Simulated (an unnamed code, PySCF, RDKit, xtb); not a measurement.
# Which structure has the formula C4H4?, part 2 of 2

Only the formula C4H4 is given. Aim: find the structure of lowest free energy at 298.15 K, then its properties.

xtb, the unnamed code and PySCF; isolated molecules. The steps go on from the part before.

## (12) Density, orbitals and dipole (PBE0/def2-TZVPD)

Contents of input.yaml:

```yaml
crystal:
  periodic: [false, false, false]
  atoms:
    - {symbol: C, position_ang: [-1.256240, -1.302461, 0.360707]}
    - {symbol: C, position_ang: [-0.092500, 0.812278, -0.073917]}
    - {symbol: C, position_ang: [-1.168960, 0.035292, 0.447416]}
    - {symbol: C, position_ang: [0.811181, 1.497826, -0.508207]}
    - {symbol: H, position_ang: [-2.111312, -1.835162, 0.783418]}
    - {symbol: H, position_ang: [1.613357, 2.097439, -0.894635]}
    - {symbol: H, position_ang: [-1.967368, 0.595942, 0.949106]}
    - {symbol: H, position_ang: [-0.480438, -1.894336, -0.131597]}
basis:
  gaussian:
    orbitals: def2-TZVPD
hamiltonian:
  xc: pbe0
output:
  forces: true
  orbitals: {seedname: orbitals}
```

Started as:

```console
$ dft run input.yaml --threads 1 --pin off --max-ram 2610MiB --events-out events.jsonl --progress --plain --runs-dir runs
```

The program printed, cut to the lines that bear on the results:

```text
Warning: RAYON_NUM_THREADS=1 ignored (pool sized by the plan → 1); use --threads N
Functional definition: PBE0
  name "PBE0"
[...]
900 factors; their error is unknown
[...]
mean field -4206.70678356 eV, -154.5936228874 hartree, gradient 9.8e-6 eV, S^2 0.000000; 0 other end points of the search recorded, 0 dependent functions left out
[...]
reference -4206.70681400 eV, -154.5936240062 hartree; 14, 14 occupied and 170, 170 virtual orbitals, 900 factors
Total energy: -4206.70681400 eV, -154.5936240062 hartree
Atom 0 at    -1.256240    -1.302461     0.360707 Å, force     0.067902     0.311328    -0.006305 eV/Å
Atom 1 at    -0.092500     0.812278    -0.073917 Å, force     0.595551     0.397159    -0.291822 eV/Å
Atom 2 at    -1.168960     0.035292     0.447416 Å, force    -0.076653    -0.271876     0.015161 eV/Å
Atom 3 at     0.811181     1.497826    -0.508207 Å, force    -0.606739    -0.451520     0.292444 eV/Å
Atom 4 at    -2.111312    -1.835162     0.783418 Å, force     0.258102     0.182766    -0.125480 eV/Å
Atom 5 at     1.613357     2.097439    -0.894635 Å, force    -0.263296    -0.195171     0.127027 eV/Å
Atom 6 at    -1.967368     0.595942     0.949106 Å, force     0.255742    -0.159618    -0.158564 eV/Å
Atom 7 at    -0.480438    -1.894336    -0.131597 Å, force    -0.230609     0.186931     0.147539 eV/Å
Dipole moment:    -0.052240    -0.067870     0.022243 e Å
```

It took 14 s on 1 thread of AMD EPYC (Zen 3), shared host.

## (13) Frequencies after a tight-binding relaxation (GFN2-xTB)

Contents of start.xyz:

```xyz
8
c463
C     -1.256240    -1.302461     0.360707
C     -0.092500     0.812278    -0.073917
C     -1.168960     0.035292     0.447416
C      0.811181     1.497826    -0.508207
H     -2.111312    -1.835162     0.783418
H      1.613357     2.097439    -0.894635
H     -1.967368     0.595942     0.949106
H     -0.480438    -1.894336    -0.131597
```

Started as:

```console
$ xtb start.xyz --gfn 2 --ohess tight
```

The program printed, cut to the lines that bear on the results:

```text
* xtb version 6.7.1
[...]
          :  # basis functions                  20          :
[...]
          :  # electrons                        20          :
[...]
          :  Hamiltonian                  GFN2-xTB          :
[...]
          :  net charge                          0          :
          :  unpaired electrons                  0          :
[...]
   *** convergence criteria satisfied after 10 iterations ***
[...]
   *** GEOMETRY OPTIMIZATION CONVERGED AFTER 8 ITERATIONS ***
[...]
   *** convergence criteria satisfied after 3 iterations ***
[...]
         ::                     SUMMARY                     ::
         :::::::::::::::::::::::::::::::::::::::::::::::::::::
         :: total energy             -10.489537511546 Eh    ::
         :: gradient norm              0.000222321729 Eh/a0 ::
         :: HOMO-LUMO gap              4.206775390737 eV    ::
         ::.................................................::
         :: SCC energy               -10.757181874276 Eh    ::
         :: -> isotropic ES            0.001786053668 Eh    ::
         :: -> anisotropic ES          0.000391510413 Eh    ::
         :: -> anisotropic XC          0.015010015269 Eh    ::
         :: -> dispersion             -0.003390606670 Eh    ::
         :: repulsion energy           0.267644362730 Eh    ::
         :: add. restraining           0.000000000000 Eh    ::
         :: total charge              -0.000000000000 e     ::
         :::::::::::::::::::::::::::::::::::::::::::::::::::::
[...]
        10        2.0000           -0.3927454             -10.6871 (HOMO)
        11                         -0.2381492              -6.4804 (LUMO)
[...]
     #   Z          covCN         q      C6AA      α(0)
     1   6 C        2.847    -0.079    29.969     8.972
     2   6 C        1.975    -0.017    31.507     9.065
     3   6 C        2.887    -0.003    28.108     8.692
     4   6 C        1.909    -0.101    33.893     9.402
     5   1 H        0.926     0.037     2.488     2.466
     6   1 H        0.928     0.075     2.028     2.227
     7   1 H        0.925     0.046     2.375     2.410
     8   1 H        0.926     0.042     2.421     2.433
[...]
          | TOTAL ENERGY              -10.489537511545 Eh   |
          | TOTAL ENTHALPY            -10.424586837975 Eh   |
          | TOTAL FREE ENERGY         -10.456454790512 Eh   |
          | GRADIENT NORM               0.000222313599 Eh/α |
[...]
```

## (14) Electronic excitations (TD-PBE0/def2-SVPD)

An in-house driver calls PySCF's response routines at TD-PBE0/def2-SVPD; it has no typed input.

The program printed:

```text
coarse grid: 6824 points
cycle   1  E = -154.3816544568  dE =  3.578e-01  |g| = 2.880e-01  |ddm| = 7.372e+00
cycle   2  E = -154.3893624108  dE = -7.708e-03  |g| = 2.347e-01  |ddm| = 1.810e+00
cycle   3  E = -154.4050887308  dE = -1.573e-02  |g| = 2.351e-02  |ddm| = 5.257e-01
cycle   4  E = -154.4051291854  dE = -4.045e-05  |g| = 2.008e-02  |ddm| = 6.434e-02
cycle   5  E = -154.4052241267  dE = -9.494e-05  |g| = 5.993e-03  |ddm| = 3.066e-02
cycle   6  E = -154.4052331985  dE = -9.072e-06  |g| = 2.196e-03  |ddm| = 1.324e-02
final grid: 66320 points
cycle   7  E = -154.4308033583  dE = -1.084e-05  |g| = 5.291e-03  |ddm| = 8.126e-02
cycle   8  E = -154.4307924456  dE =  1.091e-05  |g| = 8.523e-03  |ddm| = 2.055e-02
cycle   9  E = -154.4308098452  dE = -1.740e-05  |g| = 1.855e-03  |ddm| = 1.193e-02
cycle  10  E = -154.4308107711  dE = -9.259e-07  |g| = 2.949e-04  |ddm| = 2.422e-03
cycle  11  E = -154.4308107944  dE = -2.328e-08  |g| = 8.448e-05  |ddm| = 5.397e-04
cycle  12  E = -154.4308107964  dE = -2.020e-09  |g| = 9.544e-06  |ddm| = 1.603e-04
cycle  13  E = -154.4308107964  dE = -2.171e-11  |g| = 3.668e-06  |ddm| = 3.776e-05
converged SCF energy = -154.4308107964

Static polarisability (au): isotropic 50.180, principal 31.687 40.367 78.485

Singlet excitations
state   eV       nm        f      main configurations
  1   5.2529    236.0   0.00003   H-1->L 0.98
  2   5.6063    221.2   0.25593   H->L 0.84, H-1->L+1 0.09
  3   6.1541    201.5   0.00094   H->L+1 0.87
  4   7.1547    173.3   0.00035   H->L+2 0.84, H->L+1 0.10
  5   7.6183    162.7   0.43728   H-2->L 0.46, H-1->L+1 0.33, H->L 0.12
  6   7.7363    160.3   0.03433   H->L+3 0.94
  7   7.8370    158.2   0.03080   H-1->L+1 0.35, H-2->L 0.28, H-1->L+2 0.20
  8   7.8471    158.0   0.01015   H->L+4 0.63, H-3->L 0.26

Triplet excitations (Tamm-Dancoff, eV): 3.3219 4.8820 5.4038
```

The roots found:

```tsv
excited state	energy (eV)	strength
1	5.253	0.0000
2	5.606	0.2559
3	6.154	0.0009
4	7.155	0.0003
5	7.618	0.4373
6	7.736	0.0343
7	7.837	0.0308
8	7.847	0.0101
```

## (15) NMR shieldings (GIAO PBE0/pcSseg-1)

An in-house driver calls PySCF's response routines at GIAO PBE0/pcSseg-1; it has no typed input.

The program printed:

```text
coarse grid: 6824 points
cycle   1  E = -154.4683637194  dE =  3.923e-01  |g| = 3.052e-01  |ddm| = 2.681e+00
cycle   2  E = -154.4771798878  dE = -8.816e-03  |g| = 2.483e-01  |ddm| = 6.548e-01
cycle   3  E = -154.4936377246  dE = -1.646e-02  |g| = 2.170e-02  |ddm| = 2.482e-01
cycle   4  E = -154.4936765787  dE = -3.885e-05  |g| = 1.744e-02  |ddm| = 2.836e-02
cycle   5  E = -154.4937492208  dE = -7.264e-05  |g| = 4.523e-03  |ddm| = 1.554e-02
cycle   6  E = -154.4937541006  dE = -4.880e-06  |g| = 2.101e-03  |ddm| = 4.876e-03
final grid: 66320 points
cycle   7  E = -154.5196761319  dE = -1.220e-05  |g| = 5.298e-03  |ddm| = 3.193e-02
cycle   8  E = -154.5196647390  dE =  1.139e-05  |g| = 8.655e-03  |ddm| = 1.002e-02
cycle   9  E = -154.5196822761  dE = -1.754e-05  |g| = 2.087e-03  |ddm| = 6.435e-03
cycle  10  E = -154.5196834388  dE = -1.163e-06  |g| = 9.037e-05  |ddm| = 1.546e-03
cycle  11  E = -154.5196834392  dE = -4.025e-10  |g| = 7.955e-05  |ddm| = 1.400e-04
cycle  12  E = -154.5196834410  dE = -1.749e-09  |g| = 1.364e-05  |ddm| = 7.311e-05
cycle  13  E = -154.5196834410  dE = -4.337e-11  |g| = 4.149e-06  |ddm| = 1.277e-05
converged SCF energy = -154.5196834410

GIAO shielding tensors (ppm)
atom      isotropic    diamagn.    paramagn.     s11        s22        s33       span
  0 C       44.757     254.902    -210.146    -86.062     58.541    161.791    247.854
  1 C       99.564     256.821    -157.258     -0.408     -0.222    299.321    299.729
  2 C       58.546     256.949    -198.402    -57.754     73.419    159.973    217.727
  3 C       95.012     258.788    -163.777     37.273     45.525    202.238    164.965
  4 H       25.378      28.326      -2.948     22.100     25.318     28.715      6.614
  5 H       28.146      32.761      -4.616     24.450     24.703     35.284     10.834
  6 H       25.338      28.135      -2.797     22.727     25.544     27.743      5.016
  7 H       25.185      30.683      -5.498     21.214     24.995     29.347      8.133
```

Isotropic shieldings (absolute, not shifts):

```tsv
atoms	shielding (ppm)
C1	44.8
C2	99.6
C3	58.5
C4	95.0
H5	25.38
H6	28.15
H7	25.34
H8	25.19
```

## (16) The cation at the same geometry (PBE0/def2-TZVPD)

Edit input.yaml of step 12 so:

```diff
@@ -12,8 +12,5 @@
 basis:
-  gaussian:
-    orbitals: def2-TZVPD
-hamiltonian:
-  xc: pbe0
-output:
-  forces: true
-  orbitals: {seedname: orbitals}
+  gaussian: {orbitals: def2-TZVPD}
+total_charge: 1
+magnetization: {spin_polarized: true, initial_magnetization: 1}
+hamiltonian: {xc: {name: PBE0}}
```

Started as:

```console
$ dft run input.yaml --threads 1 --pin off --max-ram 2610MiB --events-out events.jsonl --progress --plain --runs-dir runs
```

The program printed:

```text
Warning: RAYON_NUM_THREADS=1 ignored (pool sized by the plan → 1); use --threads N
Functional definition: PBE0
  name "PBE0"
  parameter a = 0.25
  parameter kappa = 0.804
  parameter beta = 0.06672455060314922
  exchange = (1 - a)*pbe_x(kappa = kappa, mu = beta*pi^2/3) + a*exact_x
  correlation = pbe_c(beta = beta)
900 factors; their error is unknown
mean field evaluation 1: about -4189.6563 eV, gradient 4.0e1 eV
mean field evaluation 2: about -4188.4357 eV, gradient 4.1e1 eV
mean field evaluation 4: about -4197.3748 eV, gradient 2.0e0 eV
mean field evaluation 8: about -4197.4027 eV, gradient 1.7e-1 eV
mean field evaluation 16: about -4197.3911 eV, gradient 5.9e-3 eV
mean field -4197.39111454 eV, -154.2512783655 hartree, gradient 5.1e-5 eV, S^2 0.772635; 2 other end points of the search recorded, 0 dependent functions left out
reference -4197.39114238 eV, -154.2512793886 hartree; 14, 13 occupied and 170, 171 virtual orbitals, 900 factors
Total energy: -4197.39114238 eV, -154.2512793886 hartree
```

Wall time 44 s (1 thread of AMD EPYC (Zen 3), shared host); peak memory 0.49 GiB.

Difference from the parent: 9.32 eV.

## (17) The anion at the same geometry (PBE0/def2-TZVPD)

Edit input.yaml of step 16 so:

```diff
@@ -12,5 +12,11 @@
 basis:
-  gaussian: {orbitals: def2-TZVPD}
-total_charge: 1
-magnetization: {spin_polarized: true, initial_magnetization: 1}
-hamiltonian: {xc: {name: PBE0}}
+  gaussian:
+    orbitals: def2-TZVPD
+total_charge: -1
+magnetization:
+  spin_polarized: true
+  initial_magnetization: 1
+hamiltonian:
+  xc: pbe0
+scf:
+  lower_state_search: off
```

Started as:

```console
$ dft run input.yaml --threads 1 --pin off --max-ram 2610MiB --events-out events.jsonl --progress --plain --runs-dir runs
```

The program printed, cut to the lines that bear on the results:

```text
Warning: RAYON_NUM_THREADS=1 ignored (pool sized by the plan → 1); use --threads N
Functional definition: PBE0
  name "PBE0"
[...]
900 factors; their error is unknown
[...]
mean field -4205.90064644 eV, -154.5639978948 hartree, gradient 8.7e-6 eV, S^2 0.757208; 0 other end points of the search recorded, 0 dependent functions left out
reference -4205.90067939 eV, -154.5639991058 hartree; 15, 14 occupied and 169, 170 virtual orbitals, 900 factors
Total energy: -4205.90067939 eV, -154.5639991058 hartree
Checks for a lower state left out: stability, starts, cluster_reference, orbital_swaps, neighbouring_geometries, increment
```

Run time: 13 s. Hardware: 1 thread of AMD EPYC (Zen 3), shared host; peak memory 0.42 GiB.

Parent less the species with the added electron: -0.81 eV. The extra electron isn't bound at this geometry, so the number measures the basis, not the molecule.

## (18) The triplet at the same geometry (PBE0/def2-TZVPD)

Contents of input.yaml:

```yaml
crystal:
  periodic: [false, false, false]
  atoms:
    - symbol: C
      position_ang: [-1.256240, -1.302461, 0.360707]
    - symbol: C
      position_ang: [-0.092500, 0.812278, -0.073917]
    - symbol: C
      position_ang: [-1.168960, 0.035292, 0.447416]
    - symbol: C
      position_ang: [0.811181, 1.497826, -0.508207]
    - symbol: H
      position_ang: [-2.111312, -1.835162, 0.783418]
    - symbol: H
      position_ang: [1.613357, 2.097439, -0.894635]
    - symbol: H
      position_ang: [-1.967368, 0.595942, 0.949106]
    - symbol: H
      position_ang: [-0.480438, -1.894336, -0.131597]
basis:
  gaussian:
    orbitals: def2-TZVPD
hamiltonian:
  xc: pbe0
magnetization:
  spin_polarized: true
  initial_magnetization: 2
```

Started as:

```console
$ dft run input.yaml --threads 1 --pin off --max-ram 2610MiB --events-out events.jsonl --progress --plain --runs-dir runs
```

The program printed:

```text
Warning: RAYON_NUM_THREADS=1 ignored (pool sized by the plan → 1); use --threads N
Functional definition: PBE0
  name "PBE0"
  parameter a = 0.25
  parameter kappa = 0.804
  parameter beta = 0.06672455060314922
  exchange = (1 - a)*pbe_x(kappa = kappa, mu = beta*pi^2/3) + a*exact_x
  correlation = pbe_c(beta = beta)
900 factors; their error is unknown
mean field evaluation 1: about -4197.2130 eV, gradient 3.5e1 eV
mean field evaluation 2: about -4196.1730 eV, gradient 3.6e1 eV
mean field evaluation 4: about -4203.2920 eV, gradient 3.4e0 eV
mean field evaluation 8: about -4203.3669 eV, gradient 2.4e-1 eV
mean field evaluation 16: about -4203.3648 eV, gradient 1.7e-3 eV
mean field -4203.36478630 eV, -154.4708067534 hartree, gradient 4.5e-5 eV, S^2 2.018882; 0 other end points of the search recorded, 0 dependent functions left out
reference -4203.36481844 eV, -154.4708079345 hartree; 15, 13 occupied and 169, 171 virtual orbitals, 900 factors
Total energy: -4203.36481844 eV, -154.4708079345 hartree
```

It took 25 s on 1 thread of AMD EPYC (Zen 3), shared host; peak memory 0.42 GiB.

It lies 3.34 eV above the singlet.

## (19) Stability of the closed-shell solution (PBE0/def2-SVP)

Contents of calc.py:

```python
from pyscf import gto, dft

mol = gto.Mole()
mol.atom = [
    ('C', (-1.256240, -1.302461, 0.360707)),
    ('C', (-0.092500, 0.812278, -0.073917)),
    ('C', (-1.168960, 0.035292, 0.447416)),
    ('C', (0.811181, 1.497826, -0.508207)),
    ('H', (-2.111312, -1.835162, 0.783418)),
    ('H', (1.613357, 2.097439, -0.894635)),
    ('H', (-1.967368, 0.595942, 0.949106)),
    ('H', (-0.480438, -1.894336, -0.131597)),
]
mol.spin = 0
mol.basis = 'def2-svp'
mol.max_memory = 1860
mol.verbose = 3
mol.build()

mf = dft.RKS(mol, xc='pbe0')
mf = mf.density_fit(auxbasis='def2-universal-jkfit')
mf.grids.level = 3
mf.max_cycle = 100
mf.kernel()
if not mf.converged:
    mf = mf.newton().run(mf.mo_coeff, mf.mo_occ)

energy = mf.e_tot
print('E = %.10f Eh' % energy)
mo_i, mo_e, stable_i, stable_e = mf.stability(internal=True, external=True, return_status=True)
print('stable: internal', stable_i, 'external', stable_e)
```

Started as:

```console
$ OMP_NUM_THREADS=1 python calc.py
```

The program printed:

```text
converged SCF energy = -154.425271836996
E = -154.4252718370 Eh
<class 'pyscf.df.df_jk.DFRKS'> wavefunction is stable in the internal stability analysis
<class 'pyscf.df.df_jk.DFRKS'> wavefunction is stable in the real -> complex stability analysis
<class 'pyscf.df.df_jk.DFRKS'> wavefunction is stable in the RHF/RKS -> UHF/UKS stability analysis
stable: internal True external True
```

## (20) Summary of results

The summary covers parts 1 to 2.

```
                                                        quantity                                                                    value
                                          lowest structure found                                                      C#CC=C, singlet, Cs
                                                   next finalist                               C=C=C=C, singlet, 8.3 kcal/mol higher in G
                       share at equilibrium, among the finalists                                                                  100.0 %
                                                          funnel  34 starts, 26 minima at GFN2-xTB, 9 screening runs, 3 relaxed, 3 ranked
harmonic wavenumbers, lowest and highest (B3LYP-D3(BJ)/def2-SVP)                                                        223 and 3471 cm⁻¹
                             rotational constants, same geometry                                                1.698, 0.1562, 0.143 cm⁻¹
                                 dipole moment (PBE0/def2-TZVPD)                                                                   0.43 D
                                   HOMO energy (PBE0/def2-TZVPD)                                                                 -7.19 eV
                                   LUMO energy (PBE0/def2-TZVPD)                                                                 -1.10 eV
                                 HOMO–LUMO gap (PBE0/def2-TZVPD)                                                                  6.09 eV
                           lowest excitation (TD-PBE0/def2-SVPD)                                                      5.25 eV (f = 0.000)
                    strongest of the states computed, same level                                                      7.62 eV (f = 0.437)
             lowest triplet excitation, same level, Tamm-Dancoff                                                                  3.32 eV
                                      vertical ionisation energy                                                                  9.32 eV
                                      vertical electron affinity                       -0.81 eV (unbound: the value depends on the basis)
                                   vertical triplet less singlet                                                                 +3.34 eV
```

What this shows: The lowest structure found is `C#CC=C`. The margin of 8.3 kcal/mol over the next finalist is beyond the usual error of the last level; it says nothing of structures that weren't ranked. GFN2-xTB, HF/STO-3G, r2SCAN-D4/def2-SVP, B3LYP-D3(BJ)/def2-SVP, HF/def2-TZVP and MP2/def2-TZVP already put its bonding pattern lowest among the structures in one piece. A measured dipole moment is 0.224 D (NIST CCCBDB Release 22 (SRD 101), experimental dipoles). The calculated dipole moment of 0.43 D is off by +0.20 D. Measured ionisation energy: 9.58 eV (quoted in “Vacuum Ultraviolet Photoionization Study on the Decomposition of JP-10 (exo-Tetrahydrodicyclopentadiene) in a High-Temperature Chemical Reactor: Product Identification and Branching Ratios”, 2018, arxiv:1808.07681); the calculated vertical ionisation energy, 9.32 eV, differs by -0.26 eV. Unless marked vertical, the measured value is likely adiabatic, which lies below the vertical one, so the like-for-like miss differs. Measured bands beside the harmonic value that lies nearest after scaling by 0.96 (printed unscaled): 636 cm⁻¹ (4 K; molecule matrix; “Thermal Decomposition of 2-Cyclopentenone”, 2024, pmc:11514027), calculated 677 cm⁻¹; 929 cm⁻¹ (4 K; molecule matrix; “Thermal Decomposition of 2-Cyclopentenone”, 2024, pmc:11514027), calculated 950 cm⁻¹; 977 cm⁻¹ (4 K; molecule matrix; “Thermal Decomposition of 2-Cyclopentenone”, 2024, pmc:11514027), calculated 1005 cm⁻¹. The calculated values lie +2.3 to +6.4 % away; anharmonicity is left out, and bands are matched by nearness alone, so a match can be wrong and a large miss can look smaller than it is. The search is not exhaustive (a finite list of starts, one conformer a finalist), so a lower isomer can't be ruled out. Patterns outside the rules of the enumeration were met only by chance.
